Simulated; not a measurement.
Computed properties of Ag

Ag:
```
Ag
1.0
    0.00000     2.02672     2.02672
    2.02672     0.00000     2.02672
    2.02672     2.02672     0.00000
Ag
1
Direct
  0.00000   0.00000   0.00000
```

Space group Fm-3m (No. 225), fcc (Cu type); conventional cell a = b = c = 4.0534 Å, α = β = γ = 90.00°.

Method: PBEsol (plane waves, PAW). Geometry: relaxed at this level of theory. Other levels are named where they apply.

**Cell and energy**

```
Item                  Result
---------------  -----------
Volume per atom     16.65 Å³
Density          10.76 g/cm³
```

**Electronic structure**

```
Quantity                                                                     Value
------------------------------------  --------------------------------------------
Electronic character                                             metallic (no gap)
Density of states at the Fermi level  0.26 states/eV per atom (mean over ±0.08 eV)
Gap with spin–orbit coupling                                       none (metallic)
```

**Mechanics**

```
Property                                                                      Result
--------------------------------------------  --------------------------------------
Bulk modulus (Birch–Murnaghan fit)                                           118 GPa
Pressure derivative B′                                                           5.7
Elastic constants (relaxed ions, GPa)               C11 = 144, C12 = 107, C44 = 51.4
Mechanical stability                          stable (all eigenvalues of C positive)
Hill bulk and shear moduli                                          119 and 33.9 GPa
Young's modulus                                                             92.9 GPa
Poisson's ratio                                                                 0.37
Debye temperature from the elastic constants                                   233 K
```

**Phonons**

```
Property                                                Value
-------------------------------  ----------------------------
Dynamical stability on the path  stable (no imaginary branch)
Zero-point energy                               21.5 meV/atom
Vibrational entropy at 300 K          41.4 J/(K·mol of atoms)
```

Measured values beside these (the calculation is for a static lattice, so differences also hold thermal and zero-point effects unless the basis says static lattice):

```tsv
quantity	measured	PBEsol	basis and source
a (Å)	4.062	4.053	static lattice; 0 K; static lattice: zero-point anharmonic expansion removed; as given in Daniel Mejia-Rodriguez, S. B. Trickey, Physical review. B. (2018), arXiv:1807.09216
B₀ (GPa)	110	118	static lattice; 0 K; corrected for temperature and zero-point phonon effects; as given in H. Levämäki, M. P. J. Punkkinen, K. Kokko et al., Physical Review B (2014), arXiv:1402.3671
C11 (GPa)	131	144	0 K or low temperature; 0 K; low-temperature values given for 0 K; zero-point effects included; as given in Changle Li, Song Lu, Levente Vitos, Scripta Materialia (2021), arXiv:2102.01972
C12 (GPa)	97.3	107	0 K or low temperature; 0 K; low-temperature values given for 0 K; zero-point effects included; as given in Changle Li, Song Lu, Levente Vitos, Scripta Materialia (2021), arXiv:2102.01972
C44 (GPa)	51.1	51.4	0 K or low temperature; 0 K; low-temperature values given for 0 K; zero-point effects included; as given in Changle Li, Song Lu, Levente Vitos, Scripta Materialia (2021), arXiv:2102.01972
```

Symmetry was held in the PBEsol relaxation. No spin polarisation was allowed. As this level gives no gap, shear constants depend on the k-mesh and smearing (Fermi–Dirac, 0.1 eV here). As this level gives no gap, phonon frequencies hold no LO–TO term and depend on the k-mesh and smearing (Fermi–Dirac, 0.1 eV here). Spin–orbit coupling is left out wherever it is not named.

Potentials: the earlier of the program's two PAW sets. The files were generated under PBE; for other functionals the program regenerates the frozen cores, and for LDA and PBEsol the local potential too.
